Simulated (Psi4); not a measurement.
# C2H5F (SMILES CCF): r2SCAN/aug-cc-pVDZ

What is the vertical electron affinity of C2H5F at r2SCAN/aug-cc-pVDZ? 

The calculation is run with Psi4 1.11.

2 further runs of the same task are left out: 1 that didn't finish, 1 set aside as unsound or not needed.

**Measured values to compare with.**

From NIST CCCBDB, for the gas: dipole moment 1.96 D.

The runs below are set against these values where they give the same quantity.

**1. The molecule**

The species is C2H5F (8 atoms), meant as a singlet with charge 0. SMILES: `CCF`. Geometry: relaxed at PBE0-D4/def2-TZVP.

Bond lengths: C1–C2 1.504 Å, C2–F3 1.386 Å, C1–H4 1.093 Å, C1–H5 1.092 Å, C1–H6 1.091 Å, C2–H7 1.094 Å, C2–H8 1.094 Å. Some angles: C1–C2–F3 110.1°, C1–C2–H7 111.6°, C1–C2–H8 111.6°, F3–C2–H7 107.4°, F3–C2–H8 107.4°, C2–C1–H4 109.9°, C2–C1–H5 110.8°, C2–C1–H6 110.8°, H7–C2–H8 108.6°, H4–C1–H5 108.4°.

**2. Energy and forces at r2SCAN/aug-cc-pVDZ**

Input file job.json:

```json
{
  "schema_name": "qcschema_input",
  "schema_version": 1,
  "molecule": {
    "schema_name": "qcschema_molecule",
    "schema_version": 2,
    "symbols": ["C", "C", "F", "H", "H", "H", "H", "H"],
    "geometry": [-0.81579477, 1.07128574, -0.50002153, 0.71507237, -1.13213492, 0.43558187, 3.14318146, -0.35224495, 1.03273533, -2.72857555, 0.44862098, -0.96867361, 0.03514891, 1.88689154, -2.1928382, -0.94542998, 2.53790219, 0.94448512, 0.87683292, -2.61065664, -1.0011769, -0.10639158, -1.95775627, 2.14446121],
    "molecular_charge": 0,
    "molecular_multiplicity": 1,
    "fix_symmetry": "c1"
  },
  "driver": "gradient",
  "model": {
    "method": "r2scan",
    "basis": "aug-cc-pVDZ"
  },
  "keywords": {
    "reference": "rks",
    "puream": true,
    "e_convergence": 1e-09,
    "d_convergence": 1e-08,
    "scf_type": "pk",
    "dft_radial_points": 99,
    "dft_spherical_points": 590,
    "scf_properties": ["MAYER_INDICES", "WIBERG_LOWDIN_INDICES", "DIPOLE"]
  }
}
```

Run with:

```console
$ psi4 --qcschema job.json -n 1 --memory 1600MB
```

stdout:

```text
[...]
  Running in c1 symmetry.
[...]
  Nuclear repulsion =   79.415969169576826
[...]
  Multiplicity = 1
[...]
  Nalpha       = 13
  Nbeta        = 13
[...]
    Number of basis functions: 114
[...]
   @RKS iter   1:  -178.64218251915275   -2.26047e-01   7.08968e-03 ADIIS/DIIS
[...]
   @RKS iter  11:  -178.98589381771950   -1.43245e-11   5.70494e-09 DIIS
[...]
    Orbital Energies [Eh]
    ---------------------
    Doubly Occupied:
       1A    -24.492191     2A    -10.120616     3A    -10.046718
       4A     -1.153520     5A     -0.734591     6A     -0.598299
       7A     -0.464393     8A     -0.461240     9A     -0.417805
      10A     -0.363921    11A     -0.363182    12A     -0.303667
      13A     -0.295749
[...]
  @RKS Final Energy:  -178.98589381771950
   => Energetics <=
    Nuclear Repulsion Energy =             79.4159691695768259
    One-Electron Energy =                -402.1610935553333093
    Two-Electron Energy =                 166.8448963106861527
    DFT Exchange-Correlation Energy =     -23.0856657426491800
    Empirical Dispersion Energy =           0.0000000000000000
    VV10 Nonlocal Energy =                  0.0000000000000000
    Total Energy =                       -178.9858938177195000
[...]
 Multipole Moments:
 ------------------------------------------------------------------------------------
     Multipole            Electronic (a.u.)      Nuclear  (a.u.)        Total (a.u.)
 ------------------------------------------------------------------------------------
 L = 1.  Multiply by 2.5417464519 to convert [e a0] to [Debye]
 Dipole X            :          4.5843565           -5.2858605           -0.7015040
 Dipole Y            :         -0.7557804            0.6205919           -0.1351885
 Dipole Z            :          1.5896887           -1.7809000           -0.1912113
 Magnitude           :                                                    0.7395576
[...]
  -Total Gradient:
     Atom            X                  Y                   Z
    ------   -----------------  -----------------  -----------------
       1       -0.000588528750    -0.000485954287    -0.000026817474
       2        0.011237972560     0.002657532164     0.002922234821
       3       -0.013748604698    -0.004443262922    -0.003370203195
       4        0.004056560318     0.001624961479     0.000930331121
       5       -0.001916244652    -0.001703743451     0.003777164401
       6        0.000287754190    -0.003196078942    -0.003312241949
       7       -0.000909206642     0.003591552846     0.003445903990
       8        0.001533416413     0.001965571450    -0.004383230234
[...]
```

The result, in JSON:

```text
{
 "driver": "gradient",
 "model": {
  "method": "r2scan",
  "basis": "aug-cc-pVDZ"
 },
 "success": true,
 "return_result": [-0.0005885287503038655, -0.00048595428666788065, -2.6817473717154205e-05, 0.01123797255957032, 0.0026575321637607313, 0.0029222348206537213, -0.013748604697927602, -0.004443262921729918, -0.0033702031954379458, 0.004056560317986263, 0.0016249614791878642, 0.0009303311212662604, -0.0019162446524179366, -0.0017037434512578303, 0.0037771644014589767, 0.0002877541898264127, -0.003196078941924557, -0.003312241949016359, -0.0009092066418424707, 0.0035915528460286616, 0.003445903989604149, 0.0015334164131235173, 0.0019655714495597915, -0.004383230234225405],
 "properties": {
  "calcinfo_nbasis": 114,
  "calcinfo_nmo": 114,
  "calcinfo_nalpha": 13,
  "calcinfo_nbeta": 13,
  "calcinfo_natom": 8,
  "nuclear_repulsion_energy": 79.41596916957683,
  "return_energy": -178.9858938177195,
  "return_gradient": [-0.0005885287503038655, -0.00048595428666788065, -2.6817473717154205e-05, 0.01123797255957032, 0.0026575321637607313, 0.0029222348206537213, -0.013748604697927602, -0.004443262921729918, -0.0033702031954379458, 0.004056560317986263, 0.0016249614791878642, 0.0009303311212662604, -0.0019162446524179366, -0.0017037434512578303, 0.0037771644014589767, 0.0002877541898264127, -0.003196078941924557, -0.003312241949016359, -0.0009092066418424707, 0.0035915528460286616, 0.003445903989604149, 0.0015334164131235173, 0.0019655714495597915, -0.004383230234225405],
  "scf_one_electron_energy": -402.1610935553333,
  "scf_two_electron_energy": 166.84489631068615,
  "scf_xc_energy": -23.08566574264918,
  "scf_dipole_moment": [-0.701503967106464, -0.13518851738802007, -0.191211281743068],
  "scf_total_energy": -178.9858938177195,
  "scf_total_gradient": [-0.0005885287503038655, -0.00048595428666788065, -2.6817473717154205e-05, 0.01123797255957032, 0.0026575321637607313, 0.0029222348206537213, -0.013748604697927602, -0.004443262921729918, -0.0033702031954379458, 0.004056560317986263, 0.0016249614791878642, 0.0009303311212662604, -0.0019162446524179366, -0.0017037434512578303, 0.0037771644014589767, 0.0002877541898264127, -0.003196078941924557, -0.003312241949016359, -0.0009092066418424707, 0.0035915528460286616, 0.003445903989604149, 0.0015334164131235173, 0.0019655714495597915, -0.004383230234225405],
  "scf_iterations": 11
 }
}
```

Wall time 65 s (1 thread of Intel Xeon Platinum 8488C (Sapphire Rapids), shared host); peak memory 0.69 GiB.

**3. The doublet anion: the energy at U-r2SCAN/aug-cc-pVDZ**

Input file job.json:

```json
{
  "schema_name": "qcschema_input",
  "schema_version": 1,
  "molecule": {
    "schema_name": "qcschema_molecule",
    "schema_version": 2,
    "symbols": ["C", "C", "F", "H", "H", "H", "H", "H"],
    "geometry": [-0.81579477, 1.07128574, -0.50002153, 0.71507237, -1.13213492, 0.43558187, 3.14318146, -0.35224495, 1.03273533, -2.72857555, 0.44862098, -0.96867361, 0.03514891, 1.88689154, -2.1928382, -0.94542998, 2.53790219, 0.94448512, 0.87683292, -2.61065664, -1.0011769, -0.10639158, -1.95775627, 2.14446121],
    "molecular_charge": -1,
    "molecular_multiplicity": 2,
    "fix_symmetry": "c1",
    "fix_com": true,
    "fix_orientation": true
  },
  "driver": "energy",
  "model": {
    "method": "r2scan",
    "basis": "aug-cc-pVDZ"
  },
  "keywords": {
    "reference": "uks",
    "puream": true,
    "e_convergence": 1e-09,
    "d_convergence": 1e-08,
    "scf_type": "pk",
    "dft_radial_points": 99,
    "dft_spherical_points": 590,
    "maxiter": 200,
    "scf_properties": ["MAYER_INDICES", "DIPOLE", "WIBERG_LOWDIN_INDICES"]
  }
}
```

Run with:

```console
$ psi4 --qcschema job.json -n 1 --memory 1600MB
```

stdout:

```text
[...]
  Running in c1 symmetry.
[...]
  Nuclear repulsion =   79.415969169576840
[...]
  Multiplicity = 2
[...]
  Nalpha       = 14
  Nbeta        = 13
[...]
    Number of basis functions: 114
[...]
   @UKS iter   1:  -178.19679483597432    2.19340e-01   9.24589e-03 DIIS/ADIIS
[...]
   @UKS iter  15:  -178.96157783696563   -5.11591e-12   5.97962e-09 DIIS
[...]
   @S^2 Observed:                7.501467017E-01
[...]
    Orbital Energies [Eh]
    ---------------------
    Alpha Occupied:
       1A    -24.365340     2A     -9.983609     3A     -9.906978
       4A     -1.026528     5A     -0.597900     6A     -0.463693
       7A     -0.333669     8A     -0.327742     9A     -0.286246
      10A     -0.229646    11A     -0.226029    12A     -0.173071
      13A     -0.163638    14A      0.065924
    Alpha Virtual:
      15A      0.082484    16A      0.082959    17A      0.094237
      18A      0.114650    19A      0.146408    20A      0.158283
      21A      0.181024    22A      0.181303    23A      0.199093
      24A      0.207614    25A      0.210612    26A      0.228140
[...]
  @UKS Final Energy:  -178.96157783696563
   => Energetics <=
    Nuclear Repulsion Energy =             79.4159691695768402
    One-Electron Energy =                -405.5999778482248530
    Two-Electron Energy =                 170.3853875031956591
    DFT Exchange-Correlation Energy =     -23.1629566615132738
    Empirical Dispersion Energy =           0.0000000000000000
    VV10 Nonlocal Energy =                  0.0000000000000000
    Total Energy =                       -178.9615778369656311
[...]
 Multipole Moments:
 ------------------------------------------------------------------------------------
     Multipole            Electronic (a.u.)      Nuclear  (a.u.)        Total (a.u.)
 ------------------------------------------------------------------------------------
 L = 1.  Multiply by 2.5417464519 to convert [e a0] to [Debye]
 Dipole X            :        -23.5902555           24.8158835            1.2256280
 Dipole Y            :          3.8673901           -3.2302978            0.6370923
 Dipole Z            :         -7.5605236            7.8342376            0.2737141
 Magnitude           :                                                    1.4081797
[...]
```

The result, in JSON:

```text
{
 "driver": "energy",
 "model": {
  "method": "r2scan",
  "basis": "aug-cc-pVDZ"
 },
 "success": true,
 "return_result": -178.96157783696563,
 "properties": {
  "calcinfo_nbasis": 114,
  "calcinfo_nmo": 114,
  "calcinfo_nalpha": 14,
  "calcinfo_nbeta": 13,
  "calcinfo_natom": 8,
  "nuclear_repulsion_energy": 79.41596916957684,
  "return_energy": -178.96157783696563,
  "scf_one_electron_energy": -405.59997784822485,
  "scf_two_electron_energy": 170.38538750319566,
  "scf_xc_energy": -23.162956661513274,
  "scf_dipole_moment": [1.2256280055891153, 0.6370922907766299, 0.2737140671062557],
  "scf_total_energy": -178.96157783696563,
  "scf_iterations": 15
 }
}
```

It took 1.7 min on 1 thread of Intel Xeon Platinum 8488C (Sapphire Rapids), shared host; peak memory 0.69 GiB.

**4. Summary of results**

At r2SCAN/aug-cc-pVDZ:

| quantity | value |
| --- | --- |
| singlet C2H5F: total energy | -178.98589 Eh |
| singlet C2H5F: dipole moment | 1.88 D |
| singlet C2H5F: HOMO energy | -8.05 eV |
| singlet C2H5F: LUMO energy | 0.31 eV |
| singlet C2H5F: HOMO–LUMO gap | 8.36 eV |
| singlet C2H5F: largest force on an atom | 0.763 eV/Å |
| doublet anion: total energy | -178.96158 Eh |
| doublet anion: HOMO energy (highest over α and β) | 1.79 eV |
| doublet anion: LUMO energy (lowest over α and β) | 2.24 eV |
| doublet anion: ⟨S²⟩ | 0.750 |
| vertical electron affinity (to the doublet anion) | -0.662 eV |

**Reading.** The anion lies 0.66 eV (63.8 kJ/mol) above the neutral: the electron isn't bound at this level, and such a value depends on the basis. The largest force (singlet C2H5F) is 0.76 eV/Å: the shape isn't a stationary point for this species at this level. At r2SCAN/aug-cc-pVDZ: The measured dipole moment is 1.96 D (NIST CCCBDB); the computed value is 0.08 D (4 %) too low. The HOMO (doublet anion) lies at positive energy, 1.79 eV, as semi-local functionals often give for anions; only total energies tell whether the electron is bound.
